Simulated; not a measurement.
**SiH₂O (singlet): correlated methods under varied settings**

What do other methods and options give for SiH₂O (singlet) at this geometry, and how long do they take?

The runs use an electronic-structure code, Gaussian basis; the settings change from run to run.

38 further runs of the same task are left out: 14 for a known fault of the program, 11 that didn't finish, 13 set aside as unsound or not needed.

## 1. What is computed

The geometry is a PBE0/def2-TZVP stationary point (not a proven minimum) of the parent state, kept for this charge and spin.

4 atoms, charge 0, spin multiplicity 1.

Atoms are counted from 1 here; the program's logs count them from 0.

Bond lengths: Si1–O2 1.654 Å, Si1–H3 1.497 Å, O2–H4 0.960 Å. Angles: O2–Si1–H3 116.3°, Si1–O2–H4 116.5°.

## 2. MP2 on RHF/cc-pVDZ

Contents of in.yaml:

```yaml
crystal:
  periodic: [false, false, false]
  atoms:
    - {symbol: Si, position_ang: [0.025157, -0.096377, 0.597723]}
    - {symbol: O, position_ang: [-0.094714, 0.094069, -1.040960]}
    - {symbol: H, position_ang: [0.079727, 1.161161, 1.408550]}
    - {symbol: H, position_ang: [0.722716, 0.031127, -1.540129]}
basis:
  gaussian: {orbitals: cc-pVDZ}
magnetization: {spin_polarized: false}
correlation: {method: mp2, electrons: valence}
output: {forces: true}
```

On the command line:

```bash
$ dft run in.yaml --threads 1 --pin off --events-out ev --progress --plain --max-ram 2393MiB
```

What it wrote:

```text
Functional definition: HF
  name "HF"
  cite "Fock, Z. Phys. 61, 126 (1930) doi:10.1007/BF01340294"
  parent pbe
  exchange = exact_x
  correlation = 0
399 factors; integrals over basis functions are off by at most 1.3e-3 eV
mean field evaluation 1: about -9927.9511 eV, gradient 3.2e1 eV
mean field evaluation 2: about -9927.9538 eV, gradient 3.2e1 eV
mean field evaluation 4: about -9929.8991 eV, gradient 1.9e0 eV
mean field evaluation 8: about -9929.9194 eV, gradient 3.0e-4 eV
mean field -9929.91935293 eV, -364.9178054790 hartree, gradient 1.4e-6 eV, S^2 0.000000; 0 other end points of the search recorded, 0 dependent functions left out; unrestricted orbitals would lower it
6 core orbitals not correlated: weight in the atoms' cores, before any rotation towards them, 1.000 or more for the frozen orbitals, at most 0.000 for the correlated occupied ones
reference -9929.91935293 eV, -364.9178054790 hartree; 6, 6 occupied and 30, 30 virtual orbitals, 399 factors
second order -7.39653999 eV of doubles, -0.00000000 eV of singles
the calculation of the forces begins
mean field evaluation 16: about -9929.9160 eV, gradient 4.3e-2 eV
Total energy: -9937.31589292 eV, -365.1896233103 hartree
Atom 0 at     0.025157    -0.096377     0.597723 Å, force     0.045119    -2.537937     1.801340 eV/Å
Atom 1 at    -0.094714     0.094069    -1.040960 Å, force    -0.220115     1.214401    -0.910793 eV/Å
Atom 2 at     0.079727     1.161161     1.408550 Å, force    -0.069038     1.361290    -0.458861 eV/Å
Atom 3 at     0.722716     0.031127    -1.540129 Å, force     0.244034    -0.037754    -0.431686 eV/Å
Dipole moment:     0.289763     0.122104    -0.198981 e Å
```

It took 0.42 s on 1 thread of Arm Neoverse V1, shared host.

## 3. BCCD on RHF/cc-pVDZ

Edit in.yaml of step 2 so:

```diff
@@ -8,5 +8,5 @@
 basis:
-  gaussian: {orbitals: cc-pVDZ}
+  gaussian: {orbitals: cc-pVDZ, point_charges: [{charge: 0.50, position_ang: [4.855, 0.687, 0.507]}]}
 magnetization: {spin_polarized: false}
-correlation: {method: mp2, electrons: valence}
+correlation: {method: bccd, electrons: valence, diis_vectors: 1}
 output: {forces: true}
```

Same command.

What it wrote, shortened:

```text
Functional definition: HF
  name "HF"
  cite "Fock, Z. Phys. 61, 126 (1930) doi:10.1007/BF01340294"
  parent pbe
[...]
399 factors; integrals over basis functions are off by at most 1.3e-3 eV
[...]
mean field -9929.79481941 eV, -364.9132289567 hartree, gradient 3.1e-6 eV, S^2 0.000000; 0 other end points of the search recorded, 0 dependent functions left out; unrestricted orbitals would lower it
6 core orbitals not correlated: weight in the atoms' cores, before any rotation towards them, 1.000 or more for the frozen orbitals, at most 0.000 for the correlated occupied ones
reference -9929.79481941 eV, -364.9132289567 hartree; 6, 6 occupied and 30, 30 virtual orbitals, 399 factors
second order -7.40732409 eV of doubles, -0.00000000 eV of singles
cycle   1  -7.73864174 eV  change   -3.3e-1 eV  update   8.3e-2
[...]
cycle  28  -8.06870021 eV  change   -1.7e-6 eV  update   2.8e-6
[...]
Total energy: -9937.86351962 eV, -365.2097482203 hartree
Atom 0 at     0.025157    -0.096377     0.597723 Å, force     0.105391    -2.540046     1.682895 eV/Å
Atom 1 at    -0.094714     0.094069    -1.040960 Å, force    -0.104015     1.233960    -0.899740 eV/Å
Atom 2 at     0.079727     1.161161     1.408550 Å, force    -0.106104     1.382907    -0.421755 eV/Å
Atom 3 at     0.722716     0.031127    -1.540129 Å, force     0.060919    -0.080424    -0.389825 eV/Å
Dipole moment:     0.209525     0.091023    -0.171298 e Å
```

Wall time 1.3 s (1 thread of Arm Neoverse V1, shared host).

From the report: correlation -8.0687 eV; largest double amplitude 0.12.

## 4. CISD/pcseg-2

Contents of in.yaml:

```yaml
crystal:
  periodic: [false, false, false]
  atoms:
    - {symbol: Si, position_ang: [0.025157, -0.096377, 0.597723]}
    - {symbol: O, position_ang: [-0.094714, 0.094069, -1.040960]}
    - {symbol: H, position_ang: [0.079727, 1.161161, 1.408550]}
    - {symbol: H, position_ang: [0.722716, 0.031127, -1.540129]}
basis:
  gaussian: {orbitals: pcseg-2}
correlation: {active_space: {ras: {orbitals: [6, 0, 80], electrons: 12, max_holes: 2, max_particles: 2}, fixed_orbitals: true}}
```

Same command.

What it wrote:

```text
Functional definition: HF
  name "HF"
  cite "Fock, Z. Phys. 61, 126 (1930) doi:10.1007/BF01340294"
  parent pbe
  exchange = exact_x
  correlation = 0
558 factors; integrals over basis functions are off by at most 1.1e-3 eV
mean field evaluation 1: about -9928.7137 eV, gradient 3.6e1 eV
mean field evaluation 2: about -9928.7151 eV, gradient 3.6e1 eV
mean field evaluation 4: about -9931.1272 eV, gradient 2.3e0 eV
mean field evaluation 8: about -9931.1568 eV, gradient 1.5e-1 eV
mean field -9931.15713454 eV, -364.9632931144 hartree, gradient 2.3e-6 eV, S^2 0.000000; 0 other end points of the search recorded, 0 dependent functions left out
reference -9931.15713454 eV, -364.9632931144 hartree; 12, 12 occupied and 80, 80 virtual orbitals, 558 factors
state -9940.07630583 eV, -365.2910666136 hartree
Total energy: -9940.07630583 eV, -365.2910666136 hartree
```

Wall time 13 s (1 thread of Arm Neoverse V1, shared host); peak memory 0.57 GiB.

From the report: 326,161 determinants.

## 5. CCSD on RHF/cc-pVDZ

Edit in.yaml of step 4 so:

```diff
@@ -8,3 +8,6 @@
 basis:
-  gaussian: {orbitals: pcseg-2}
-correlation: {active_space: {ras: {orbitals: [6, 0, 80], electrons: 12, max_holes: 2, max_particles: 2}, fixed_orbitals: true}}
+  gaussian: {orbitals: cc-pVDZ}
+magnetization: {spin_polarized: false}
+correlation: {method: ccsd, electrons: outside_noble_gas}
+accuracy: high
+scf: {omitted_lower_state_checks: [cluster_reference]}
```

Same command.

What it wrote, shortened:

```text
Functional definition: HF
  name "HF"
  cite "Fock, Z. Phys. 61, 126 (1930) doi:10.1007/BF01340294"
  parent pbe
[...]
867 factors; integrals over basis functions are off by at most 3.6e-9 eV
[...]
mean field -9929.91943613 eV, -364.9178085368 hartree, gradient 8.2e-8 eV, S^2 0.000000; 0 other end points of the search recorded, 0 dependent functions left out; unrestricted orbitals would lower it
6 core orbitals not correlated: weight in the atoms' cores, before any rotation towards them, 1.000 or more for the frozen orbitals, at most 0.000 for the correlated occupied ones
reference -9929.91943613 eV, -364.9178085368 hartree; 6, 6 occupied and 30, 30 virtual orbitals, 867 factors
second order -7.39658623 eV of doubles, -0.00000000 eV of singles
cycle   1  -7.72237717 eV  change   -3.3e-1 eV  update   8.3e-2
[...]
cycle  26  -8.07233437 eV  change   2.2e-10 eV  update  7.5e-10
Total energy: -9937.99177051 eV, -365.2144613534 hartree
Checks for a lower state left out: cluster_reference
```

It took 0.99 s on 1 thread of Arm Neoverse V1, shared host.

From the report: correlation -8.0723 eV; T1 0.016; largest double amplitude 0.12.

## 6. CCSD(T) on RHF/aug-cc-pVDZ

Edit in.yaml of step 5 so:

```diff
@@ -8,6 +8,6 @@
 basis:
-  gaussian: {orbitals: cc-pVDZ}
+  gaussian: {orbitals: aug-cc-pVDZ}
 magnetization: {spin_polarized: false}
-correlation: {method: ccsd, electrons: outside_noble_gas}
+correlation: {method: ccsd_t, electrons: all}
 accuracy: high
-scf: {omitted_lower_state_checks: [cluster_reference]}
+output: {forces: true}
```

Launched as before.

What it wrote, shortened:

```text
Functional definition: HF
  name "HF"
  cite "Fock, Z. Phys. 61, 126 (1930) doi:10.1007/BF01340294"
  parent pbe
[...]
1305 factors; integrals over basis functions are off by at most 3.8e-9 eV
[...]
mean field -9930.30258161 eV, -364.9318888732 hartree, gradient 1.1e-8 eV, S^2 0.000000; 0 other end points of the search recorded, 0 dependent functions left out; unrestricted orbitals would lower it
reference -9930.30258161 eV, -364.9318888732 hartree; 12, 12 occupied and 56, 56 virtual orbitals, 1305 factors
second order -8.22430760 eV of doubles, -0.00000000 eV of singles
cycle   1  -8.49074378 eV  change   -2.7e-1 eV  update   8.7e-2
[...]
cycle  26  -8.85848187 eV  change  -7.3e-10 eV  update   1.6e-9
perturbative correction -0.26240087 eV, -0.0096430543 hartree
[...]
Total energy: -9939.42346435 eV, -365.2670751318 hartree
Atom 0 at     0.025157    -0.096377     0.597723 Å, force     0.032416    -2.509272     2.121535 eV/Å
Atom 1 at    -0.094714     0.094069    -1.040960 Å, force    -0.140221     1.174001    -1.293788 eV/Å
Atom 2 at     0.079727     1.161161     1.408550 Å, force    -0.059764     1.354916    -0.381649 eV/Å
Atom 3 at     0.722716     0.031127    -1.540129 Å, force     0.167569    -0.019645    -0.446098 eV/Å
Dipole moment:     0.263269     0.128674    -0.137624 e Å
```

It took 50 s on 1 thread of Arm Neoverse V1, shared host; peak memory 0.43 GiB.

From the report: correlation -9.1209 eV; T1 0.012; largest double amplitude 0.08.

## 7. The runs in one table

Where basis and cores are those of an earlier RCCSDT(Q)/cc-pVDZ run (-9938.2200 eV), and the state is the same kind, the miss against it is given.

| level | correlated | functions | energy (eV) | from RCCSDT(Q) (meV) | time |
| --- | --- | --- | --- | --- | --- |
| MP2 on RHF/cc-pVDZ | valence | 42 | -9937.3159 | 904.1 | 0.42 s |
| BCCD on RHF/cc-pVDZ (beside a point charge) | valence | 42 | -9937.8635 |  | 1.3 s |
| CISD/pcseg-2 | outside noble gas | 92 | -9940.0763 |  | 13 s |
| CCSD on RHF/cc-pVDZ | outside noble gas | 42 | -9937.9918 | 228.3 | 0.99 s |
| CCSD(T) on RHF/aug-cc-pVDZ | all | 68 | -9939.4235 |  | 50 s |

## 8. Outcome

| quantity | value |
| --- | --- |
| runs | 5 |
| quickest | MP2 on RHF/cc-pVDZ, 0.42 s |
| slowest | CCSD(T) on RHF/aug-cc-pVDZ, 50 s |

What this shows: Total energies in different bases, with other cores or another treatment of relativity can't be set against each other. CCSD(T) on RHF/aug-cc-pVDZ took 119 times as long as MP2 on RHF/cc-pVDZ; the jobs differ in more than the method. Among the correlated runs with a miss given, it spans +228 to +904 meV.
